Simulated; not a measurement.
# BH4O (doublet): correlated methods under varied settings at distance O1–H3 along a hydrogen transfer = 1.048 Å

Aim: run BH4O (doublet) at one geometry under a spread of methods and options, and see what each costs and gives.

Program: an electronic-structure code, Gaussian basis. Level of theory: the settings change from run to run. These are calculated values, not measurements.

6 further runs of the same task are left out: 1 for a mislabelled method, 4 that didn't finish, 1 set aside as unsound or not needed.

### Step 1. The geometry

The geometry derives from fragments relaxed apart (PBE0/def2-TZVP) and kept rigid, so it is no stationary point. A hydrogen atom is moved between rigid fragments.

6 atoms, charge 0, spin multiplicity 2.

Atoms are counted from 1 here; the program's logs count them from 0.

Bond lengths: O1–H2 0.960 Å, O1–H3 1.048 Å, B4–H5 1.191 Å, B4–H6 1.191 Å. Angles: H2–O1–H3 105.1°, H5–B4–H6 129.4°.

Coordinates:

```
O    -1.2027   -0.0303    0.0000
H    -1.4520    0.8963    0.0000
H    -0.1547   -0.0303    0.0000
B     1.5463   -0.0303    0.0000
H     2.0554   -0.0303    1.0770
H     2.0554   -0.0303   -1.0770
```

### Step 2. MP2 on UHF/cc-pVDZ

Input file in.yaml:

```yaml
crystal:
  periodic: [false, false, false]
  atoms:
    - {symbol: O, position_ang: [-1.202651, -0.030281, 0.000000]}
    - {symbol: H, position_ang: [-1.451961, 0.896295, 0.000000]}
    - {symbol: H, position_ang: [-0.154651, -0.030281, 0.000000]}
    - {symbol: B, position_ang: [1.546349, -0.030281, 0.000000]}
    - {symbol: H, position_ang: [2.055422, -0.030281, 1.077008]}
    - {symbol: H, position_ang: [2.055422, -0.030281, -1.077009]}
basis:
  gaussian: {orbitals: cc-pVDZ}
magnetization: {spin_polarized: true, initial_magnetization: 1}
correlation: {method: mp2, electrons: outside_noble_gas}
```

Run with:

```sh
$ dft run in.yaml --threads 1 --pin off --events-out ev --progress --plain --max-ram 2393MiB
```

The program printed:

```text
Functional definition: HF
  name "HF"
  cite "Fock, Z. Phys. 61, 126 (1930) doi:10.1007/BF01340294"
  parent pbe
  exchange = exact_x
  correlation = 0
433 factors; integrals over basis functions are off by at most 1.4e-3 eV
mean field evaluation 1: about -2766.1631 eV, gradient 2.4e1 eV
mean field evaluation 2: about -2766.1893 eV, gradient 2.4e1 eV
mean field evaluation 4: about -2768.9599 eV, gradient 2.3e0 eV
mean field evaluation 8: about -2769.0400 eV, gradient 2.7e-1 eV
mean field evaluation 16: about -2769.0416 eV, gradient 2.4e-6 eV
mean field -2769.04164124 eV, -101.7604033917 hartree, gradient 2.4e-6 eV, S^2 0.761774; 1 other end points of the search recorded, 0 dependent functions left out
2 core orbitals not correlated: weight in the atoms' cores, before any rotation towards them, 1.000 or more for the frozen orbitals, at most 0.000 for the correlated occupied ones
reference -2769.04164124 eV, -101.7604033917 hartree; 7, 6 occupied and 39, 40 virtual orbitals, 433 factors
second order -7.57512832 eV of doubles, -0.00000000 eV of singles
Total energy: -2776.61676956 eV, -102.0387842228 hartree
```

Run time: 0.27 s. Hardware: 1 thread of Arm Neoverse V2, shared host.

From the report: ⟨S²⟩ of the determinant 0.762 (pure doublet: 0.75).

### Step 3. HF/6-31G

Changes to in.yaml since step 2:

```diff
@@ -10,4 +10,5 @@
 basis:
-  gaussian: {orbitals: cc-pVDZ}
-magnetization: {spin_polarized: true, initial_magnetization: 1}
-correlation: {method: mp2, electrons: outside_noble_gas}
+  gaussian: {orbitals: 6-31G}
+magnetization: {spin_polarized: false, initial_magnetization: 1}
+hamiltonian: {xc: hf}
+output: {forces: true, orbitals: {seedname: orbitals}}
```

Launched as before.

The program printed, cut to the lines that bear on the results:

```text
Functional definition: HF
  name "HF"
  cite "Fock, Z. Phys. 61, 126 (1930) doi:10.1007/BF01340294"
  parent pbe
[...]
329 factors; integrals over basis functions are off by at most 3.1e-4 eV
[...]
mean field -2767.49181244 eV, -101.7034482339 hartree, gradient 3.3e-5 eV, S^2 0.750000; 0 other end points of the search recorded, 0 dependent functions left out
[...]
reference -2767.49181244 eV, -101.7034482339 hartree; 9, 8 occupied and 17, 18 virtual orbitals, 329 factors
Total energy: -2767.49181244 eV, -101.7034482339 hartree
Atom 0 at    -1.202651    -0.030281     0.000000 Å, force     2.441295     0.644068    -0.000000 eV/Å
Atom 1 at    -1.451961     0.896295     0.000000 Å, force    -0.361275    -0.298391    -0.000000 eV/Å
Atom 2 at    -0.154651    -0.030281     0.000000 Å, force    -3.325327    -0.339835     0.000000 eV/Å
Atom 3 at     1.546349    -0.030281     0.000000 Å, force     1.501489     0.066705    -0.000000 eV/Å
Atom 4 at     2.055422    -0.030281     1.077008 Å, force    -0.128091    -0.036274    -0.279695 eV/Å
Atom 5 at     2.055422    -0.030281    -1.077009 Å, force    -0.128091    -0.036274     0.279695 eV/Å
Dipole moment:     0.526033     0.398256     0.000000 e Å
```

Wall time 0.18 s (1 thread of Arm Neoverse V2, shared host).

### Step 4. HF/cc-pVDZ

Changes to in.yaml since step 3:

```diff
@@ -10,5 +10,6 @@
 basis:
-  gaussian: {orbitals: 6-31G}
+  gaussian: {orbitals: cc-pVDZ, fitting: {mean_field: def2-universal-jkfit}}
 magnetization: {spin_polarized: false, initial_magnetization: 1}
 hamiltonian: {xc: hf}
+accuracy: high
 output: {forces: true, orbitals: {seedname: orbitals}}
```

The command is unchanged.

The program printed, cut to the lines that bear on the results:

```text
Functional definition: HF
  name "HF"
  cite "Fock, Z. Phys. 61, 126 (1930) doi:10.1007/BF01340294"
  parent pbe
[...]
224 factors; integrals over basis functions are off by at most 2.7e-1 eV
[...]
mean field -2768.94444867 eV, -101.7568316305 hartree, gradient 2.9e-8 eV, S^2 0.750000; 0 other end points of the search recorded, 0 dependent functions left out
[...]
reference -2768.94444867 eV, -101.7568316305 hartree; 9, 8 occupied and 39, 40 virtual orbitals, 224 factors
Total energy: -2768.94444867 eV, -101.7568316305 hartree
Atom 0 at    -1.202651    -0.030281     0.000000 Å, force     2.304597     0.499665    -0.000000 eV/Å
Atom 1 at    -1.451961     0.896295     0.000000 Å, force     0.304356    -0.617982     0.000000 eV/Å
Atom 2 at    -0.154651    -0.030281     0.000000 Å, force    -3.842375     0.109624    -0.000000 eV/Å
Atom 3 at     1.546349    -0.030281     0.000000 Å, force     1.178219     0.029992    -0.000000 eV/Å
Atom 4 at     2.055422    -0.030281     1.077008 Å, force     0.027602    -0.010650     0.011036 eV/Å
Atom 5 at     2.055422    -0.030281    -1.077009 Å, force     0.027602    -0.010650    -0.011036 eV/Å
Dipole moment:     0.441921     0.314537     0.000000 e Å
```

Run time: 0.18 s. Hardware: 1 thread of Arm Neoverse V2, shared host.

### Step 5. BCCD(T) on UHF/cc-pVDZ

Changes to in.yaml since step 4:

```diff
@@ -10,6 +10,4 @@
 basis:
-  gaussian: {orbitals: cc-pVDZ, fitting: {mean_field: def2-universal-jkfit}}
-magnetization: {spin_polarized: false, initial_magnetization: 1}
-hamiltonian: {xc: hf}
-accuracy: high
-output: {forces: true, orbitals: {seedname: orbitals}}
+  gaussian: {orbitals: cc-pVDZ}
+magnetization: {spin_polarized: true, initial_magnetization: 1}
+correlation: {method: bccd_t, electrons: valence}
```

Same command.

The program printed, cut to the lines that bear on the results:

```text
Functional definition: HF
  name "HF"
  cite "Fock, Z. Phys. 61, 126 (1930) doi:10.1007/BF01340294"
  parent pbe
[...]
433 factors; integrals over basis functions are off by at most 1.4e-3 eV
[...]
mean field -2769.04164124 eV, -101.7604033917 hartree, gradient 2.4e-6 eV, S^2 0.761774; 2 other end points of the search recorded, 0 dependent functions left out
determinant -2769.04164124 eV, -101.7604033917 hartree, with singles and doubles -2777.40706873 eV, -102.0678271816 hartree
determinant -2767.52177717 eV, -101.7045494174 hartree, with singles and doubles -2776.06893749 eV, -102.0186517656 hartree
2 core orbitals not correlated: weight in the atoms' cores, before any rotation towards them, 1.000 or more for the frozen orbitals, at most 0.000 for the correlated occupied ones
reference -2769.04164124 eV, -101.7604033917 hartree; 7, 6 occupied and 39, 40 virtual orbitals, 433 factors
second order -7.57512832 eV of doubles, -0.00000000 eV of singles
cycle   1  -8.35533683 eV  change    1.0e-2 eV  update   4.4e-3
[...]
cycle  10  -8.35556773 eV  change    1.9e-6 eV  update   1.3e-5
perturbative correction -0.15831257 eV, -0.0058178796 hartree
Total energy: -2777.55552154 eV, -102.0732827217 hartree
```

Wall time 2.4 s (1 thread of Arm Neoverse V2, shared host).

From the report: ⟨S²⟩ of the determinant 0.762 (pure doublet: 0.75); correlation -8.5139 eV; largest double amplitude 0.05.

### Step 6. CCSD/STO-3G

Changes to in.yaml since step 5:

```diff
@@ -10,4 +10,5 @@
 basis:
-  gaussian: {orbitals: cc-pVDZ}
-magnetization: {spin_polarized: true, initial_magnetization: 1}
-correlation: {method: bccd_t, electrons: valence}
+  gaussian: {orbitals: STO-3G, fitting: {mean_field: def2-universal-jkfit}}
+magnetization: {spin_polarized: false, initial_magnetization: 1}
+hamiltonian: {xc: {name: PBE}}
+correlation: {method: ccsd, electrons: valence}
```

Same command.

The program printed, cut to the lines that bear on the results:

```text
Functional definition: PBE
  name "PBE"
  cite "Perdew, Burke & Ernzerhof, Phys. Rev. Lett. 77, 3865 (1996) doi:10.1103/PhysRevLett.77.3865"
  parent pbe
[...]
224 factors; integrals over basis functions are off by at most 5.1e-3 eV
[...]
mean field -2742.32220041 eV, -100.7784820522 hartree, gradient 1.3e-6 eV, S^2 0.750000; 9 other end points of the search recorded, 0 dependent functions left out
[...]
2 core orbitals not correlated: weight in the atoms' cores, before any rotation towards them, 1.000 or more for the frozen orbitals, at most 0.000 for the correlated occupied ones
reference -2730.49389866 eV, -100.3437999805 hartree; 7, 6 occupied and 5, 6 virtual orbitals, 224 factors
second order -1.96136506 eV of doubles, -0.29857451 eV of singles
cycle   1  -2.73536186 eV  change   -4.7e-1 eV  update   5.7e-2
[...]
cycle  14  -3.02745313 eV  change   -2.7e-6 eV  update   2.9e-6
Total energy: -2733.52135179 eV, -100.4550568311 hartree
```

Wall time 2.4 s (1 thread of Arm Neoverse V2, shared host).

From the report: correlation -3.0275 eV; T1 0.028; largest double amplitude 0.06. The orbitals are Kohn-Sham ones, so correlation energy and T1 don't compare with those on Hartree-Fock orbitals.

### Step 7. CASSCF(5,3)/6-31G*

Changes to in.yaml since step 6:

```diff
@@ -10,5 +10,5 @@
 basis:
-  gaussian: {orbitals: STO-3G, fitting: {mean_field: def2-universal-jkfit}}
+  gaussian: {orbitals: "6-31G*"}
 magnetization: {spin_polarized: false, initial_magnetization: 1}
-hamiltonian: {xc: {name: PBE}}
-correlation: {method: ccsd, electrons: valence}
+correlation: {active_space: {window: {electrons: 5, orbitals: 3}}}
+scf: {lower_state_search: light}
```

Launched as before.

The program printed:

```text
Functional definition: HF
  name "HF"
  cite "Fock, Z. Phys. 61, 126 (1930) doi:10.1007/BF01340294"
  parent pbe
  exchange = exact_x
  correlation = 0
392 factors; integrals over basis functions are off by at most 6.7e-4 eV
mean field evaluation 1: about -2765.6202 eV, gradient 3.3e1 eV
mean field evaluation 2: about -2765.6347 eV, gradient 3.3e1 eV
mean field evaluation 4: about -2768.3769 eV, gradient 2.6e0 eV
mean field evaluation 8: about -2768.4316 eV, gradient 1.5e-1 eV
mean field evaluation 16: about -2766.7954 eV, gradient 1.3e0 eV
mean field -2768.43192553 eV, -101.7379967528 hartree, gradient 3.2e-6 eV, S^2 0.750000; 1 other end points of the search recorded, 0 dependent functions left out
reference -2768.43192553 eV, -101.7379967528 hartree; 9, 8 occupied and 29, 30 virtual orbitals, 392 factors
state -2768.43192553 eV, -101.7379967528 hartree
Total energy: -2768.43192553 eV, -101.7379967528 hartree
```

Run time: 0.3 s. Hardware: 1 thread of Arm Neoverse V2, shared host.

From the report: 3 determinants; active occupations 2.00, 2.00, 1.00. With so small a space the active step adds no correlation: the energy is the mean field's.

### Step 8. CISD/cc-pVDZ

Changes to in.yaml since step 7:

```diff
@@ -10,5 +10,6 @@
 basis:
-  gaussian: {orbitals: "6-31G*"}
+  gaussian: {orbitals: cc-pVDZ}
 magnetization: {spin_polarized: false, initial_magnetization: 1}
-correlation: {active_space: {window: {electrons: 5, orbitals: 3}}}
+hamiltonian: {pseudopotentials: {relativity: scalar}}
+correlation: {active_space: {ras: {orbitals: [8, 1, 39], electrons: 17, max_holes: 2, max_particles: 2}, fixed_orbitals: true}}
 scf: {lower_state_search: light}
```

Same command.

The program printed:

```text
Functional definition: HF
  name "HF"
  cite "Fock, Z. Phys. 61, 126 (1930) doi:10.1007/BF01340294"
  parent pbe
  exchange = exact_x
  correlation = 0
433 factors; integrals over basis functions are off by at most 1.4e-3 eV
mean field evaluation 1: about -2767.6257 eV, gradient 3.2e1 eV
mean field evaluation 2: about -2767.6512 eV, gradient 3.2e1 eV
mean field evaluation 4: about -2770.3834 eV, gradient 2.7e0 eV
mean field evaluation 8: about -2770.4442 eV, gradient 1.6e-1 eV
mean field evaluation 16: about -2769.5897 eV, gradient 4.5e0 eV
mean field evaluation 32: about -2770.4440 eV, gradient 1.4e-1 eV
mean field -2770.44458156 eV, -101.8119604975 hartree, gradient 2.1e-6 eV, S^2 0.750000; 3 other end points of the search recorded, 0 dependent functions left out
reference -2770.44458156 eV, -101.8119604975 hartree; 9, 8 occupied and 39, 40 virtual orbitals, 433 factors
state -2778.35081889 eV, -102.1025093604 hartree
Total energy: -2778.35081889 eV, -102.1025093604 hartree
Relativity: scalar
```

Run time: 8 s. Hardware: 1 thread of Arm Neoverse V2, shared host.

From the report: 128,915 determinants.

### Step 9. CCSD/def2-mTZVP

Changes to in.yaml since step 8:

```diff
@@ -10,6 +10,5 @@
 basis:
-  gaussian: {orbitals: cc-pVDZ}
+  gaussian: {orbitals: def2-mTZVP}
 magnetization: {spin_polarized: false, initial_magnetization: 1}
-hamiltonian: {pseudopotentials: {relativity: scalar}}
-correlation: {active_space: {ras: {orbitals: [8, 1, 39], electrons: 17, max_holes: 2, max_particles: 2}, fixed_orbitals: true}}
-scf: {lower_state_search: light}
+hamiltonian: {xc: {name: r2SCAN}}
+correlation: {method: ccsd, electrons: valence}
```

The command is unchanged.

The program printed, cut to the lines that bear on the results:

```text
Functional definition: r2SCAN
  name "r2SCAN"
  cite "Furness, Kaplan, Ning, Perdew & Sun, J. Phys. Chem. Lett. 11, 8208 (2020) doi:10.1021/acs.jpclett.0c02405"
  cite "Furness, Kaplan, Ning, Perdew & Sun, J. Phys. Chem. Lett. 11, 9248 (2020) doi:10.1021/acs.jpclett.0c03077"
  parent r2scan
[...]
531 factors; integrals over basis functions are off by at most 1.2e-3 eV
[...]
mean field -2784.28301453 eV, -102.3205135292 hartree, gradient 3.7e-6 eV, S^2 0.750000; 2 other end points of the search recorded, 0 dependent functions left out
[...]
2 core orbitals not correlated: weight in the atoms' cores, before any rotation towards them, 1.000 or more for the frozen orbitals, at most 0.000 for the correlated occupied ones
reference -2769.34969212 eV, -101.7717240528 hartree; 7, 6 occupied and 46, 47 virtual orbitals, 531 factors
second order -7.89418807 eV of doubles, -0.26791430 eV of singles
cycle   1  -8.13524794 eV  change    2.5e-2 eV  update   7.2e-2
[...]
cycle  13  -8.45703794 eV  change   -5.6e-6 eV  update   9.6e-6
Total energy: -2777.80673006 eV, -102.0825144646 hartree
```

Wall time 4.4 s (1 thread of Arm Neoverse V2, shared host).

From the report: correlation -8.4570 eV; T1 0.014; largest double amplitude 0.03. The orbitals are Kohn-Sham ones, so correlation energy and T1 don't compare with those on Hartree-Fock orbitals.

### Step 10. The runs in one table

Where basis and cores are those of an earlier UCCSDT(Q)/cc-pVDZ run (-2777.5899 eV), and the state is the same kind, the miss against it is given.

```tsv
level	correlated	functions	energy (eV)	from UCCSDT(Q) (meV)	time
MP2 on UHF/cc-pVDZ	outside noble gas	48	-2776.6168	973.2	0.27 s
HF/6-31G		26	-2767.4918		0.18 s
HF/cc-pVDZ		48	-2768.9444	8645.5	0.18 s
BCCD(T) on UHF/cc-pVDZ	valence	48	-2777.5555	34.4	2.4 s
CCSD/STO-3G (on PBE orbitals)	valence	14	-2733.5214		2.4 s
CASSCF(5,3)/6-31G*		38	-2768.4319		0.3 s
CISD/cc-pVDZ (relativity set)	all	48	-2778.3508		8 s
CCSD/def2-mTZVP (on r2SCAN orbitals)	valence	55	-2777.8067		4.4 s
```

### Step 11. Outcome

| quantity | value |
| --- | --- |
| runs | 8 |
| quickest | HF/6-31G, 0.18 s |
| slowest | CISD/cc-pVDZ (relativity set), 8 s |

**Reading.** Total energies in different bases, with other cores or another treatment of relativity can't be set against each other. CISD/cc-pVDZ (relativity set) took 45 times as long as HF/6-31G; the jobs differ in more than the method. Among the correlated runs with a miss given, it spans +34 to +973 meV. Hartree-Fock, CASSCF and CASCI lack dynamic correlation by design.
